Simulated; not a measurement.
Here is the system:

InSb (zinc blende, F-43m), a = b = c = 6.5574 Å, α = β = γ = 90.00°; the cell used has 2 atoms.

This is the r²SCAN-relaxed structure.

Task: All from plane-wave PAW r²SCAN, unless another level is named. Predict the electronic character.

Result: no gap, with almost no states at the Fermi level (zero-gap or semimetallic).

Task: What about the formation energy from the elements (no fitted shifts)?

Result: -0.25 eV/atom.

Symmetry was held in the r²SCAN relaxation. The measured gap is 0.26 eV (E0, Γ; static lattice; as given in arXiv:2302.06325), which this level misses. The references are the lowest solids computed at this level, not always the standard phases. Scalar-relativistic: spin–orbit coupling is off unless named, which matters more the heavier the elements.

Potentials: the earlier of the program's two PAW sets. The files were generated under PBE; for other functionals the program regenerates the frozen cores, and for LDA and PBEsol the local potential too.
